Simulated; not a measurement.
With plane-wave PAW LDA, WSe₂ in the hexagonal phase (P6_3/mmc; W on 2c, Se on 4f) relaxes to a = 3.250 Å, c = 12.819 Å. W has 6 nearest neighbours from 2.51 Å (trigonal prismatic); Se has 3 nearest neighbours from 2.51 Å (trigonal pyramidal). Against the elements it lies at -59 kJ/mol-atom, with no fitted shifts.

It is gapped at this level: 0.86 eV (indirect). The valence maximum lies at Γ and the conduction minimum on the K–Γ line, 45 % of the way from K (6 equivalent valleys). The electron mass is 0.39, 0.42, 0.50 mₑ (principal values). The hole mass is 0.75, 0.75, 1.2 mₑ (principal values).

The relaxed-ion elastic constants in GPa are C11 = 211, C12 = 40.4, C13 = 12.3, C33 = 51.8, C44 = 20.9. The elastic constants imply a Debye temperature near 256 K. Perturbation theory gives ε∞ = 15.3 (xx = yy), 8.06 (zz). Letting the ions move raises it to ε0 = 15.6 (xx = yy), 8.14 (zz). Born charges are W -1.20, Se +0.60 e. The phonon dispersion is stable (no imaginary branch). Without the LO–TO term the highest mode at Γ lies at 310 cm^-1.

Measured, for comparison: gap (eV) 1.20 [bulk 2H; room temperature; as given in Carlos M. O. Bastos, Rafael Besse, Juarez L. F. Da Silva et al., Physical Review Materials (2019), arXiv:1903.08112] against 0.86 (no spin–orbit coupling); a (Å) 3.282 [room temperature; 300 K; as given in arXiv:1605.07067] against 3.250; c (Å) 12.960 [room temperature; 300 K; as given in arXiv:1605.07067] against 12.819. The calculation is for a static lattice.

The LDA relaxation kept the symmetry of its start. The run is not spin-polarised. A crystal of weakly bound layers computed without a dispersion correction: the cell and the soft elastic constants depend strongly on that. The references are the lowest solids computed at this level, not always the standard phases. Spin–orbit coupling is left out wherever it is not named.

Potentials: the earlier of the program's two PAW sets. The files were generated under PBE; for other functionals the program regenerates the frozen cores, and for LDA and PBEsol the local potential too.
